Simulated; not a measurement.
**CO (triplet): one geometry, many settings at distance O1–C2 = 2.243 Å**

Aim: run CO (triplet) at one geometry under a spread of methods and options, and see what each costs and gives.

Program: an electronic-structure code, Gaussian basis. Level of theory: the settings change from run to run. These are calculated values, not measurements.

22 further runs of the same task are left out: 1 for a known fault of the program, 16 that didn't finish, 5 set aside as unsound or not needed. Runs told in other sessions of the task aren't counted.

### Step 1. What is computed

The geometry derives from a PBE0/def2-TZVP stationary point (not a proven minimum). One bond is set to the value named and the two fragments are kept rigid.

2 atoms, charge 0, spin multiplicity 3.

Atoms are counted from 1 here; the program's logs count them from 0.

No contacts short enough for the rule that draws bonds.

### Step 2. NEVPT2(6,5)/6-31G

Contents of in.yaml:

```yaml
crystal:
  periodic: [false, false, false]
  atoms:
    - {symbol: O, position_ang: [0.000000, 0.000000, 0.000000]}
    - {symbol: C, position_ang: [0.000000, 0.000000, 2.243000]}
basis:
  gaussian: {orbitals: 6-31G}
magnetization: {spin_polarized: false, initial_magnetization: 2}
correlation: {method: sc_nevpt2, electrons: outside_noble_gas, active_space: {window: {electrons: 6, orbitals: 5}}}
```

Started as:

```sh
dft run in.yaml --threads 1 --pin off --events-out ev --progress --plain --max-ram 2393MiB
```

What it wrote:

```text
Functional definition: HF
  name "HF"
  cite "Fock, Z. Phys. 61, 126 (1930) doi:10.1007/BF01340294"
  parent pbe
  exchange = exact_x
  correlation = 0
202 factors; integrals over basis functions are off by at most 2.1e-4 eV
mean field evaluation 1: about -3054.1135 eV, gradient 2.6e1 eV
mean field evaluation 2: about -3054.1143 eV, gradient 2.6e1 eV
mean field evaluation 4: about -3056.4592 eV, gradient 1.3e1 eV
mean field evaluation 8: about -3057.4789 eV, gradient 5.0e-1 eV
mean field evaluation 16: about -3057.4804 eV, gradient 2.2e-6 eV
mean field evaluation 32: about -3054.1135 eV, gradient 2.6e1 eV
mean field evaluation 64: about -3057.1302 eV, gradient 4.9e0 eV
mean field evaluation 96: about -3057.5406 eV, gradient 9.8e-3 eV
mean field evaluation 128: about -3057.6345 eV, gradient 7.4e-1 eV
mean field evaluation 160: about -3057.6456 eV, gradient 6.9e-2 eV
mean field evaluation 192: about -3057.6351 eV, gradient 5.9e-1 eV
mean field evaluation 224: about -3057.5291 eV, gradient 1.1e0 eV
mean field evaluation 256: about -3057.4804 eV, gradient 9.0e-7 eV
mean field evaluation 288: about -3057.5049 eV, gradient 7.5e-2 eV
mean field evaluation 320: about -3057.5339 eV, gradient 2.2e-1 eV
mean field -3057.64718084 eV, -112.3664613480 hartree, gradient 1.9e-6 eV, S^2 2.000000; 22 other end points of the search recorded, 0 dependent functions left out
reference -3057.64718084 eV, -112.3664613480 hartree; 8, 6 occupied and 10, 12 virtual orbitals, 202 factors
state -3060.08611979 eV, -112.4560907016 hartree
state -3060.08611979 eV, -112.4560907016 hartree; corrected -3062.15694235 eV, -112.5321920269 hartree
state -3058.08999543 eV, -112.3827344843 hartree
state -3058.08999543 eV, -112.3827344843 hartree; corrected -3061.97217654 eV, -112.5254020086 hartree
state -3060.08611979 eV, -112.4560907016 hartree; corrected -3062.15694235 eV, -112.5321920269 hartree
Total energy: -3062.15694235 eV, -112.5321920269 hartree
```

Wall time 0.9 s (1 thread of Arm Neoverse V1, shared host).

From the report: 28 determinants; active occupations 2.00, 1.11, 1.11, 0.89, 0.89.

### Step 3. FCI states/STO-3G

Contents of in.yaml:

```yaml
crystal:
  periodic: [false, false, false]
  atoms:
    - {symbol: O, position_ang: [0.000000, 0.000000, 0.000000]}
    - {symbol: C, position_ang: [0.000000, 0.000000, 2.243000]}
basis:
  gaussian: {orbitals: STO-3G, fitting: {mean_field: def2-universal-jkfit}}
magnetization: {spin_polarized: false, initial_magnetization: 2}
correlation: {active_space: {window: {electrons: 10, orbitals: 8}, states: [{multiplicity: 3, weights: [1, 1]}], fixed_orbitals: true}}
accuracy: high
```

The command is unchanged.

What it wrote:

```text
Functional definition: HF
  name "HF"
  cite "Fock, Z. Phys. 61, 126 (1930) doi:10.1007/BF01340294"
  parent pbe
  exchange = exact_x
  correlation = 0
152 factors; integrals over basis functions are off by at most 5.1e-3 eV
mean field evaluation 1: about -3011.5345 eV, gradient 1.8e1 eV
mean field evaluation 2: about -2944.2147 eV, gradient 1.1e2 eV
mean field evaluation 4: about -3008.5682 eV, gradient 3.9e1 eV
mean field evaluation 8: about -3016.3743 eV, gradient 8.8e-4 eV
mean field evaluation 16: about -3016.4033 eV, gradient 1.5e-8 eV
mean field evaluation 32: about -3017.1538 eV, gradient 2.4e0 eV
mean field evaluation 64: about -3017.5402 eV, gradient 1.4e0 eV
mean field evaluation 96: about -3017.2368 eV, gradient 1.8e-8 eV
mean field evaluation 128: about -3012.7828 eV, gradient 1.0e1 eV
mean field evaluation 160: about -3017.7738 eV, gradient 2.1e-2 eV
mean field evaluation 192: about -3017.2368 eV, gradient 2.2e-2 eV
mean field -3017.77383410 eV, -110.9011428825 hartree, gradient 2.8e-8 eV, S^2 2.000000; 24 other end points of the search recorded, 0 dependent functions left out
reference -3017.77383410 eV, -110.9011428825 hartree; 8, 6 occupied and 2, 4 virtual orbitals, 152 factors
state -3021.61107628 eV, -111.0421589319 hartree
state -3021.27402763 eV, -111.0297726224 hartree
Total energy: -3021.44255196 eV, -111.0359657771 hartree
```

Run time: 0.42 s. Hardware: 1 thread of Arm Neoverse V1, shared host.

### Step 4. CCSD(T) on UHF/aug-cc-pVDZ

Contents of in.yaml:

```yaml
crystal:
  periodic: [false, false, false]
  atoms:
    - {symbol: O, position_ang: [0.000000, 0.000000, 0.000000]}
    - {symbol: C, position_ang: [0.000000, 0.000000, 2.243000]}
basis:
  gaussian: {orbitals: aug-cc-pVDZ}
magnetization: {spin_polarized: true, initial_magnetization: 2}
correlation: {method: ccsd_t, electrons: valence}
scf: {lower_state_search: off}
```

Launched as before.

What it wrote:

```text
Functional definition: HF
  name "HF"
  cite "Fock, Z. Phys. 61, 126 (1930) doi:10.1007/BF01340294"
  parent pbe
  exchange = exact_x
  correlation = 0
these checks for a lower state are left out or cut short: stability, starts, cluster_reference, orbital_swaps, neighbouring_geometries, increment
459 factors; integrals over basis functions are off by at most 7.7e-4 eV
mean field evaluation 1: about -3055.2175 eV, gradient 2.1e1 eV
mean field evaluation 2: about -3055.2176 eV, gradient 2.1e1 eV
mean field evaluation 4: about -3058.3914 eV, gradient 3.4e0 eV
mean field evaluation 8: about -3058.3717 eV, gradient 1.3e0 eV
mean field evaluation 16: about -3060.2000 eV, gradient 1.6e-4 eV
mean field -3060.20000817 eV, -112.4602760220 hartree, gradient 3.0e-6 eV, S^2 2.869479; 0 other end points of the search recorded, 0 dependent functions left out
2 core orbitals not correlated: weight in the atoms' cores, before any rotation towards them, 1.000 or more for the frozen orbitals, at most 0.000 for the correlated occupied ones
reference -3060.20000817 eV, -112.4602760220 hartree; 6, 4 occupied and 38, 40 virtual orbitals, 459 factors
second order -4.70982045 eV of doubles, -0.00000000 eV of singles
cycle   1  -5.45339469 eV  change   -7.4e-1 eV  update   8.3e-2
cycle   2  -5.87771745 eV  change   -4.2e-1 eV  update   4.6e-2
cycle   3  -5.99013070 eV  change   -1.1e-1 eV  update   3.3e-2
cycle   4  -6.08747430 eV  change   -9.7e-2 eV  update   2.6e-2
cycle   5  -6.17341917 eV  change   -8.6e-2 eV  update   1.7e-2
cycle   6  -6.22276293 eV  change   -4.9e-2 eV  update   9.5e-3
cycle   7  -6.23899265 eV  change   -1.6e-2 eV  update   6.3e-3
cycle   8  -6.25815863 eV  change   -1.9e-2 eV  update   4.3e-3
cycle   9  -6.26147379 eV  change   -3.3e-3 eV  update   3.1e-3
cycle  10  -6.26571436 eV  change   -4.2e-3 eV  update   2.3e-3
cycle  11  -6.27175204 eV  change   -6.0e-3 eV  update   1.6e-3
cycle  12  -6.27135742 eV  change    3.9e-4 eV  update   7.7e-4
cycle  13  -6.27141374 eV  change   -5.6e-5 eV  update   4.6e-4
cycle  14  -6.27075788 eV  change    6.6e-4 eV  update   3.2e-4
cycle  15  -6.27069706 eV  change    6.1e-5 eV  update   2.1e-4
cycle  16  -6.27110631 eV  change   -4.1e-4 eV  update   1.4e-4
cycle  17  -6.27133437 eV  change   -2.3e-4 eV  update   8.2e-5
cycle  18  -6.27136326 eV  change   -2.9e-5 eV  update   4.6e-5
cycle  19  -6.27127875 eV  change    8.5e-5 eV  update   3.1e-5
cycle  20  -6.27122052 eV  change    5.8e-5 eV  update   1.6e-5
cycle  21  -6.27120263 eV  change    1.8e-5 eV  update   8.3e-6
cycle  22  -6.27119787 eV  change    4.8e-6 eV  update   5.3e-6
cycle  23  -6.27119004 eV  change    7.8e-6 eV  update   4.0e-6
cycle  24  -6.27118323 eV  change    6.8e-6 eV  update   3.0e-6
cycle  25  -6.27117445 eV  change    8.8e-6 eV  update   2.3e-6
cycle  26  -6.27117048 eV  change    4.0e-6 eV  update   1.6e-6
perturbative correction -0.31485936 eV, -0.0115708679 hartree
Total energy: -3066.78603800 eV, -112.7023081543 hartree
Checks for a lower state left out: stability, starts, cluster_reference, orbital_swaps, neighbouring_geometries, increment
```

It took 1.4 s on 1 thread of Arm Neoverse V1, shared host.

From the report: ⟨S²⟩ of the determinant 2.869 (pure triplet: 2.00); correlation -6.5860 eV; T1 0.067; largest double amplitude 0.11. The determinant of CCSD(T) (⟨S²⟩ 2.87) is far from a pure spin state, so its energy mixes those of several spin states; high orders of coupled cluster remove much of that, low ones don't.

### Step 5. BCCD on ROHF/cc-pVDZ

Contents of in.yaml:

```yaml
crystal:
  periodic: [false, false, false]
  atoms:
    - {symbol: O, position_ang: [0.000000, 0.000000, 0.000000]}
    - {symbol: C, position_ang: [0.000000, 0.000000, 2.243000]}
basis:
  gaussian: {orbitals: cc-pVDZ}
magnetization: {spin_polarized: false, initial_magnetization: 2}
correlation: {method: bccd, electrons: all}
```

Same command.

What it wrote:

```text
Functional definition: HF
  name "HF"
  cite "Fock, Z. Phys. 61, 126 (1930) doi:10.1007/BF01340294"
  parent pbe
  exchange = exact_x
  correlation = 0
262 factors; integrals over basis functions are off by at most 5.4e-4 eV
mean field evaluation 1: about -3054.5265 eV, gradient 2.7e1 eV
mean field evaluation 2: about -3054.5274 eV, gradient 2.7e1 eV
mean field evaluation 4: about -3056.8823 eV, gradient 1.4e1 eV
mean field evaluation 8: about -3057.9065 eV, gradient 5.7e-1 eV
mean field evaluation 16: about -3057.9088 eV, gradient 1.5e-6 eV
mean field evaluation 32: about -3054.5993 eV, gradient 2.7e1 eV
mean field evaluation 64: about -3054.5265 eV, gradient 2.7e1 eV
mean field evaluation 96: about -3057.7946 eV, gradient 7.1e-7 eV
mean field evaluation 128: about -3057.8829 eV, gradient 1.3e0 eV
mean field evaluation 160: about -3057.8247 eV, gradient 3.2e-1 eV
mean field evaluation 192: about -3057.4593 eV, gradient 8.3e-4 eV
mean field evaluation 224: about -3054.1525 eV, gradient 1.1e1 eV
mean field evaluation 256: about -3057.9782 eV, gradient 6.6e-4 eV
mean field evaluation 288: about -3056.3699 eV, gradient 1.9e0 eV
mean field evaluation 320: about -3057.7946 eV, gradient 1.1e-4 eV
mean field evaluation 352: about -3057.6638 eV, gradient 5.4e0 eV
mean field evaluation 384: about -3051.3630 eV, gradient 3.4e0 eV
mean field evaluation 416: about -3057.4593 eV, gradient 1.4e-2 eV
mean field evaluation 448: about -3057.9485 eV, gradient 1.6e0 eV
mean field evaluation 480: about -3057.6239 eV, gradient 5.5e-3 eV
mean field evaluation 512: about -3057.7941 eV, gradient 2.2e-1 eV
mean field evaluation 544: about -3056.4219 eV, gradient 9.7e-2 eV
mean field evaluation 576: about -3056.3897 eV, gradient 4.6e-1 eV
mean field evaluation 608: about -3058.1501 eV, gradient 1.2e-1 eV
mean field evaluation 640: about -3057.7946 eV, gradient 1.7e-2 eV
mean field evaluation 672: about -3057.9592 eV, gradient 2.2e0 eV
mean field evaluation 704: about -3056.4220 eV, gradient 8.7e-2 eV
mean field evaluation 736: about -3057.1420 eV, gradient 1.3e-1 eV
mean field evaluation 768: about -3056.3909 eV, gradient 1.1e-1 eV
mean field evaluation 800: about -3052.3614 eV, gradient 4.6e1 eV
mean field evaluation 832: about -3057.6239 eV, gradient 1.6e-2 eV
mean field evaluation 864: about -3057.4591 eV, gradient 1.1e-1 eV
mean field evaluation 896: about -3058.1503 eV, gradient 6.7e-2 eV
mean field evaluation 928: about -3057.7946 eV, gradient 6.8e-4 eV
mean field evaluation 960: about -3056.0047 eV, gradient 1.7e1 eV
mean field evaluation 992: about -3057.7946 eV, gradient 1.9e-2 eV
mean field evaluation 1024: about -3057.9721 eV, gradient 6.9e-4 eV
mean field evaluation 1056: about -3057.6239 eV, gradient 1.6e-2 eV
mean field evaluation 1088: about -3057.6239 eV, gradient 1.1e-3 eV
mean field evaluation 1120: about -3056.4219 eV, gradient 1.2e-1 eV
mean field evaluation 1152: about -3051.8291 eV, gradient 1.6e0 eV
mean field evaluation 1184: about -3054.9429 eV, gradient 2.6e-2 eV
mean field evaluation 1216: about -3057.3298 eV, gradient 1.4e1 eV
mean field evaluation 1248: about -3057.8856 eV, gradient 1.0e0 eV
mean field evaluation 1280: about -3055.8878 eV, gradient 1.1e1 eV
mean field evaluation 1312: about -3057.7550 eV, gradient 2.2e0 eV
mean field evaluation 1344: about -3057.7946 eV, gradient 7.8e-2 eV
mean field evaluation 1376: about -3057.4263 eV, gradient 1.9e0 eV
mean field evaluation 1408: about -3057.4593 eV, gradient 3.8e-4 eV
mean field evaluation 1440: about -3056.3798 eV, gradient 2.3e0 eV
mean field evaluation 1472: about -3056.2128 eV, gradient 1.0e0 eV
mean field evaluation 1504: about -3057.9084 eV, gradient 2.2e-1 eV
mean field evaluation 1536: about -3057.9721 eV, gradient 4.0e-4 eV
mean field evaluation 1568: about -3058.1501 eV, gradient 1.1e-1 eV
mean field evaluation 1600: about -3056.0968 eV, gradient 9.5e0 eV
mean field evaluation 1632: about -3057.9777 eV, gradient 1.6e-1 eV
mean field evaluation 1664: about -3057.6239 eV, gradient 8.5e-3 eV
mean field evaluation 1696: about -3057.4593 eV, gradient 1.8e-2 eV
mean field evaluation 1728: about -3056.4221 eV, gradient 1.2e-2 eV
mean field evaluation 1760: about -3056.3911 eV, gradient 1.1e-2 eV
mean field evaluation 1792: about -3057.6407 eV, gradient 5.9e0 eV
mean field evaluation 1824: about -3057.4593 eV, gradient 5.1e-4 eV
mean field evaluation 1856: about -3057.6233 eV, gradient 5.4e-1 eV
mean field evaluation 1888: about -3057.1876 eV, gradient 8.5e0 eV
mean field evaluation 1920: about -3058.1441 eV, gradient 6.7e-1 eV
mean field evaluation 1952: about -3057.9782 eV, gradient 9.4e-3 eV
mean field evaluation 1984: about -3057.7947 eV, gradient 1.4e-1 eV
mean field evaluation 2016: about -3056.3912 eV, gradient 3.5e-4 eV
mean field evaluation 2048: about -3056.4221 eV, gradient 1.4e-4 eV
mean field evaluation 2080: about -3057.4582 eV, gradient 1.9e-2 eV
mean field -3058.15037341 eV, -112.3849533339 hartree, gradient 2.5e-6 eV, S^2 2.000000; 28 other end points of the search recorded, 0 dependent functions left out
mean field evaluation 2112: about -3060.0336 eV, gradient 5.0e-1 eV
mean field evaluation 2144: about -3060.0336 eV, gradient 5.0e-1 eV
mean field evaluation 2176: about -3059.9087 eV, gradient 2.9e0 eV
mean field evaluation 2208: about -3058.1713 eV, gradient 2.3e-6 eV
mean field evaluation 2240: about -3060.0716 eV, gradient 8.4e-2 eV
mean field evaluation 2272: about -3060.0781 eV, gradient 1.7e-1 eV
mean field evaluation 2304: about -3060.0627 eV, gradient 1.7e-1 eV
mean field evaluation 2336: about -3059.7880 eV, gradient 4.7e-3 eV
mean field evaluation 2368: about -3059.6865 eV, gradient 1.4e-6 eV
mean field evaluation 2400: about -3059.7971 eV, gradient 5.9e-1 eV
mean field evaluation 2432: about -3060.0347 eV, gradient 3.4e-1 eV
mean field evaluation 2464: about -3060.0695 eV, gradient 4.4e-1 eV
mean field evaluation 2496: about -3059.3011 eV, gradient 9.7e-1 eV
mean field evaluation 2528: about -3060.5310 eV, gradient 1.2e-1 eV
mean field evaluation 2560: about -3057.8195 eV, gradient 4.2e0 eV
mean field evaluation 2592: about -3057.9721 eV, gradient 1.5e-4 eV
determinant -3058.15037341 eV, -112.3849533339 hartree, with singles and doubles -3064.53343894 eV, -112.6195266657 hartree
determinant -3057.97821700 eV, -112.3786267025 hartree, with singles and doubles -3064.24733081 eV, -112.6090123857 hartree
determinant -3057.97210853 eV, -112.3784022204 hartree, with singles and doubles -3065.85105922 eV, -112.6679483178 hartree
determinant -3057.97210853 eV, -112.3784022204 hartree, with singles and doubles -3065.85105997 eV, -112.6679483454 hartree
determinant -3057.90884071 eV, -112.3760771712 hartree, with singles and doubles -3065.78384591 eV, -112.6654782741 hartree
determinant -3057.79464506 eV, -112.3718805584 hartree, with singles and doubles -3064.01134195 eV, -112.6003399552 hartree
determinant -3057.62388062 eV, -112.3656050809 hartree, with singles and doubles -3064.09973726 eV, -112.6035884228 hartree
determinant -3057.45928993 eV, -112.3595564846 hartree, with singles and doubles -3064.07865099 eV, -112.6028135167 hartree
determinant -3057.14207387 eV, -112.3478990095 hartree, with singles and doubles -3063.49695812 eV, -112.5814366981 hartree
determinant -3056.83609537 eV, -112.3366545071 hartree, with singles and doubles -3063.23837617 eV, -112.5719339866 hartree
determinant -3056.42206052 eV, -112.3214390070 hartree, with singles and doubles -3062.58041237 eV, -112.5477542631 hartree
determinant -3056.39115108 eV, -112.3203031060 hartree, with singles and doubles -3062.92201848 eV, -112.5603080559 hartree
determinant -3056.22347869 eV, -112.3141412593 hartree, with singles and doubles -3062.69470182 eV, -112.5519543230 hartree
determinant -3054.94293985 eV, -112.2670823249 hartree, with singles and doubles -3062.86141645 eV, -112.5580809724 hartree
determinant -3057.97210853 eV, -112.3784022204 hartree, with singles and doubles -3065.91249415 eV, -112.6702060099 hartree
determinant -3057.97210853 eV, -112.3784022204 hartree, with singles and doubles -3065.91249398 eV, -112.6702060035 hartree
determinant -3057.90884071 eV, -112.3760771712 hartree, with singles and doubles -3065.83607521 eV, -112.6673976657 hartree
unrestricted determinant -3060.07883377 eV, -112.4558229451 hartree, S^2 3.0072
reference -3057.97210853 eV, -112.3784022204 hartree; 8, 6 occupied and 20, 22 virtual orbitals, 262 factors
second order -6.62011890 eV of doubles, -0.14351530 eV of singles
cycle   1  -7.84006399 eV  change    1.0e-1 eV  update   7.4e-2
cycle   2  -7.84482645 eV  change   -4.8e-3 eV  update   3.8e-2
cycle   3  -7.87376299 eV  change   -2.9e-2 eV  update   1.5e-2
cycle   4  -7.86460022 eV  change    9.2e-3 eV  update   8.0e-3
cycle   5  -7.86692268 eV  change   -2.3e-3 eV  update   7.6e-3
cycle   6  -7.87298419 eV  change   -6.1e-3 eV  update   7.0e-3
cycle   7  -7.89938121 eV  change   -2.6e-2 eV  update   6.7e-3
cycle   8  -7.94222510 eV  change   -4.3e-2 eV  update   6.0e-3
cycle   9  -7.89769843 eV  change    4.5e-2 eV  update   5.7e-3
cycle  10  -7.93833187 eV  change   -4.1e-2 eV  update   5.2e-3
cycle  11  -7.89091227 eV  change    4.7e-2 eV  update   3.9e-3
cycle  12  -7.93422654 eV  change   -4.3e-2 eV  update   5.3e-3
cycle  13  -7.91333464 eV  change    2.1e-2 eV  update   1.4e-3
cycle  14  -7.92437443 eV  change   -1.1e-2 eV  update   2.8e-3
cycle  15  -7.93393525 eV  change   -9.6e-3 eV  update   1.5e-3
cycle  16  -7.93261827 eV  change    1.3e-3 eV  update   5.2e-4
cycle  17  -7.93902970 eV  change   -6.4e-3 eV  update   5.5e-4
cycle  18  -7.93490563 eV  change    4.1e-3 eV  update   3.0e-4
cycle  19  -7.93646114 eV  change   -1.6e-3 eV  update   2.2e-4
cycle  20  -7.93591392 eV  change    5.5e-4 eV  update   8.1e-5
cycle  21  -7.93625574 eV  change   -3.4e-4 eV  update   5.7e-5
cycle  22  -7.93623424 eV  change    2.1e-5 eV  update   2.5e-5
cycle  23  -7.93624362 eV  change   -9.4e-6 eV  update   1.8e-5
cycle  24  -7.93623666 eV  change    7.0e-6 eV  update   9.4e-6
WARN: the results are in doubt because among natural orbitals full CI differs from the method by -0.239 eV
Total energy: -3065.90834518 eV, -112.6700535381 hartree
In doubt: among natural orbitals full CI differs from the method by -0.239 eV
```

Run time: 7 s. Hardware: 1 thread of Arm Neoverse V1, shared host.

From the report: correlation -7.9362 eV; largest double amplitude 0.24. Mind the lines of doubt at the end of the log.

(Part 1 of 2 ends here.)
